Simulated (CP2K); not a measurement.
**H2O2 (hydrogen peroxide): GFN1-xTB**

What is the energy change on altering one bond length of H2O2 (hydrogen peroxide) at GFN1-xTB? 

Program for the calculation: CP2K 2026.2.

4 further runs of the same task are left out: 3 that didn't finish, 1 set aside as unsound or not needed.

**What is known from experiment.**

Hydrogen peroxide is a twisted chain in which a single O–O bond joins two hydroxyl groups turned out of a common plane. In the gas the O–O bond is 1.4518 ± 0.0006 Å long and the O–H bond 0.962 ± 0.001 Å, with an H–O–O angle of 100.0 ± 0.1° and a dihedral angle of 113.7 ± 0.2° [2]. These are equilibrium parameters, fitted to the rotational constants of HOOH, HOOD and DOOD after coupled-cluster corrections for vibration [2]. They can be compared directly with a computed minimum, though they are not wholly independent of theory.

The measured rotational constants describe the vibrating molecule. For the ground state of HOOH, A, B and C are 301730.35, 26168.41 and 25158.11 MHz, and for DOOD 165084.51, 23328.73 and 22018.50 MHz, all quoted from earlier work [2]. Vibrational averaging places them below the constants of the static equilibrium structure, so a calculation at the minimum should give larger ones.

The two hydroxyl groups can also tunnel through the trans barrier between mirror-image forms, which splits the ground state. In HOOD, studied by submillimetre and far-infrared spectroscopy in a flowing gas of mixed isotopologues at room temperature, the splitting is 173461.54 ± 0.02 MHz [2], or roughly 6 cm⁻¹. The fit includes interaction between the two sublevels and gives each its own constants: A, B and C are 212836.71, 24848.38 and 23397.99 MHz in the lower, and 212665.34, 24812.97 and 23447.92 MHz in the upper, with fit uncertainties below 0.1 MHz [2]. A static calculation has no such splitting; it appears only when the torsional motion is solved on the potential. It also depends strongly on isotope, and in HOOH is roughly twice as large.

The infrared bands belong to H₂O₂ in ices and are doubtful as frequencies of the free molecule. After electron-irradiated water ice had been warmed to 170 K and most of the water had sublimed, the residue showed the asymmetric bend at 1389 cm⁻¹, the symmetric bend at 1454 cm⁻¹ and their combination at 2848 cm⁻¹ [3]. In the crystalline water ice at 12 K the combination band lay at 2851 ± 2 cm⁻¹ and was about 45 cm⁻¹ wide [3]. Hydrogen bonding stiffens the bends, the asymmetric one most, and so puts them well above their gas-phase positions. H₂¹⁸O₂, formed at 10 K in an ice grown from acetylene, ¹⁸O₂ and hydrogen atoms, absorbed at 832 and 1384 cm⁻¹ in reflection–absorption spectra [1]; the lower band is probably the O–O stretch.

Sources

[1] "Formation of complex molecules in translucent clouds: Acetaldehyde, vinyl alcohol, ketene, and ethanol via nonenergetic processing of C2H2 ice" (2020, arXiv:2002.06971)
[2] "Accidental Interaction in the Torsional Spectrum of Singly Deuterated Hydrogen Peroxide HOOD" (2021, arXiv:2105.09186)
[3] "Formation of Hydrogen, Oxygen, and Hydrogen Peroxide in Electron Irradiated Crystalline Water Ice" (2005, arXiv:astro-ph/0511548)

The runs below aren't set against these values.

## Step 1: Starting point

H2O2: 4 atoms, total charge 0, spin state singlet. SMILES: `OO`. The coordinates come from a PBE0-D4/def2-TZVP relaxation.

Bond lengths: O1–O2 1.426 Å, O1–H3 0.965 Å, O2–H4 0.965 Å. Angles: O1–O2–H4 101.1°, O2–O1–H3 101.1°.

## Step 2: The energy at GFN1-xTB

molecule.xyz

```xyz
4

O     -0.486800    -0.581100     0.030600
O      0.048300     0.728400     0.206900
H      0.186400    -1.117000     0.467400
H      0.252100     0.969800    -0.704900
```

molecule.inp

```
&GLOBAL
   PROJECT_NAME molecule
   RUN_TYPE ENERGY
   PRINT_LEVEL MEDIUM
&END GLOBAL
&FORCE_EVAL
   METHOD QS
   &DFT
      CHARGE 0
      MULTIPLICITY 1
      &QS
         METHOD XTB
         EPS_DEFAULT 1.0E-10
         &XTB
            GFN_TYPE 1
            CHECK_ATOMIC_CHARGES F
         &END XTB
      &END QS
      &POISSON
         PERIODIC NONE
         POISSON_SOLVER ANALYTIC
      &END POISSON
      &SCF
         SCF_GUESS ATOMIC
         EPS_SCF 1.0E-06
         MAX_SCF 100
         ADDED_MOS 4
         &DIAGONALIZATION
            ALGORITHM STANDARD
         &END DIAGONALIZATION
         &MIXING
            METHOD DIRECT_P_MIXING
            ALPHA 0.4
         &END MIXING
         &SMEAR ON
            METHOD FERMI_DIRAC
            ELECTRONIC_TEMPERATURE [K] 300
         &END SMEAR
      &END SCF
      &PRINT
         &MOMENTS
            PERIODIC F
            REFERENCE COM
            MAX_MOMENT 1
         &END MOMENTS
         &MO ON
            ENERGIES T
            OCCUPATION_NUMBERS T
            NDIGITS 6
            &EACH
               QS_SCF 0
            &END EACH
            ADD_LAST NUMERIC
         &END MO
         &HIRSHFELD OFF
         &END HIRSHFELD
      &END PRINT
   &END DFT
   &SUBSYS
      &CELL
         ABC [angstrom] 16.7 18.1 17.2
         PERIODIC NONE
      &END CELL
      &TOPOLOGY
         COORD_FILE_NAME molecule.xyz
         COORD_FILE_FORMAT XYZ
         &CENTER_COORDINATES
         &END CENTER_COORDINATES
      &END TOPOLOGY
   &END SUBSYS
&END FORCE_EVAL
```

Command:

```bash
$ OMP_NUM_THREADS=1 cp2k.psmp -i molecule.inp -o molecule.out
```

Output:

```text
CP2K| version string:                                       CP2K version 2026.2
[...]
 GLOBAL| Method name                                                        CP2K
[...]
 GLOBAL| Run type                                                         ENERGY
[...]
                             - Atoms:                                          4
[...]
                             - Spherical basis functions:                     12
[...]
 Number of electrons:                                                         14
[...]
     1 P_Mix/Diag. 0.40E+00    0.0     0.21820919       -10.3222768054 -1.03E+01
[...]
     8 DIIS/Diag.  0.21E-08    0.0     4.3961E-09       -10.3548066935 -6.49E-10
  *** SCF run converged in     8 steps ***
[...]
  Fermi energy:                                                -0.19359154029358
[...]
 TB_DIPOLE| Moment [Debye]          1.51913427      -0.51010130      -0.82279485
 TB_DIPOLE| Derivative [a.u.]       0.00000000       0.00000000       0.00000000
[...]
 ENERGY| Total FORCE_EVAL ( QS ) energy [hartree]            -10.354806693486777
[...]
```

Wall time 0.24 s (1 thread of Arm Neoverse V2, shared host).

## Step 3: The distorted shape at the same level

molecule.xyz

```xyz
4

O     -1.025388    -0.152357    -0.318858
O     -0.490288     1.157143    -0.142558
H      0.186400    -1.117000     0.467400
H     -0.286488     1.398543    -1.054358
```

mol.inp

```
&GLOBAL
   PROJECT_NAME mol
   RUN_TYPE ENERGY
   PRINT_LEVEL MEDIUM
&END GLOBAL

&FORCE_EVAL
   METHOD QUICKSTEP
   &DFT
      &QS
         METHOD XTB
         EPS_DEFAULT 1.0E-10
         &XTB
            GFN_TYPE 1
            CHECK_ATOMIC_CHARGES F
         &END XTB
      &END QS
      # no periodic images
      &POISSON
         PERIODIC NONE
         POISSON_SOLVER ANALYTIC
      &END POISSON
      # self-consistent field
      &SCF
         SCF_GUESS ATOMIC
         EPS_SCF 1.0E-06
         MAX_SCF 100
         ADDED_MOS 4
         &DIAGONALIZATION
            ALGORITHM STANDARD
         &END DIAGONALIZATION
         &MIXING
            METHOD DIRECT_P_MIXING
            ALPHA 0.4
         &END MIXING
         &SMEAR ON
            METHOD FERMI_DIRAC
            ELECTRONIC_TEMPERATURE [K] 300
         &END SMEAR
      &END SCF
      &PRINT
         &MOMENTS
            PERIODIC F
            REFERENCE COM
            MAX_MOMENT 1
         &END MOMENTS
         &MO ON
            ENERGIES T
            OCCUPATION_NUMBERS T
            NDIGITS 6
            &EACH
               QS_SCF 0
            &END EACH
            ADD_LAST NUMERIC
         &END MO
         &HIRSHFELD OFF
         &END HIRSHFELD
      &END PRINT
   &END DFT
   &SUBSYS
      # vacuum box
      &CELL
         ABC 17.2 18.5 17.5
         PERIODIC NONE
      &END CELL
      &TOPOLOGY
         COORD_FILE_NAME molecule.xyz
         COORD_FILE_FORMAT XYZ
         &CENTER_COORDINATES
         &END CENTER_COORDINATES
      &END TOPOLOGY
   &END SUBSYS
&END FORCE_EVAL
```

Command:

```bash
$ OMP_NUM_THREADS=1 cp2k.psmp -i mol.inp > mol.out 2>&1
```

Output:

```text
CP2K| version string:                                       CP2K version 2026.2
[...]
 GLOBAL| Method name                                                        CP2K
[...]
 GLOBAL| Run type                                                         ENERGY
[...]
                             - Atoms:                                          4
[...]
                             - Spherical basis functions:                     12
[...]
 Number of electrons:                                                         14
[...]
     1 P_Mix/Diag. 0.40E+00    0.0     1.79003837       -10.0836146095 -1.01E+01
[...]
    13 DIIS/Diag.  0.26E-08    0.0     2.6053E-09       -10.2232085415 -3.78E-11
  *** SCF run converged in    13 steps ***
[...]
  Fermi energy:                                                -0.40527885368541
[...]
 TB_DIPOLE| Moment [Debye]          2.09923937      -0.73867409      -0.47331144
 TB_DIPOLE| Derivative [a.u.]       0.00000000       0.00000000       0.00000000
[...]
 ENERGY| Total FORCE_EVAL ( QS ) energy [hartree]            -10.223208541522203
[...]
```

Wall time 0.26 s (1 thread of Arm Neoverse V2, shared host).

## Step 4: Outcome

Level: GFN1-xTB.

```
                                                         quantity         value
                                        first shape: total energy  -10.35481 Eh
           first shape: dipole moment (from atomic charges alone)        1.80 D
                                         first shape: HOMO energy     -13.29 eV
                                         first shape: LUMO energy      -4.35 eV
                                       first shape: HOMO–LUMO gap       8.93 eV
                                   first shape: dispersion energy  -0.84 kJ/mol
                                    distorted shape: total energy  -10.22321 Eh
       distorted shape: dipole moment (from atomic charges alone)        2.28 D
                                     distorted shape: HOMO energy     -12.89 eV
                                     distorted shape: LUMO energy     -10.11 eV
                                   distorted shape: HOMO–LUMO gap       2.78 eV
                               distorted shape: dispersion energy  -1.05 kJ/mol
energy change with the O1–H3 bond stretched from 0.965 to 1.737 Å      3.581 eV
```

What this shows: One bond (distorted shape) is far stretched, which a spin-restricted single reference describes badly. With the O1–H3 bond stretched from 0.965 to 1.737 Å the energy rises by 3.58 eV (83 kcal/mol). The first shape isn't relaxed at this level, so the change isn't measured from a minimum. A restricted reference can't describe the breaking bond well at this length. The dipole (first shape) comes from point charges on the atoms alone, without atomic dipoles, so it is partial. The dipole (distorted shape) comes from point charges on the atoms alone, without atomic dipoles, so it is partial.
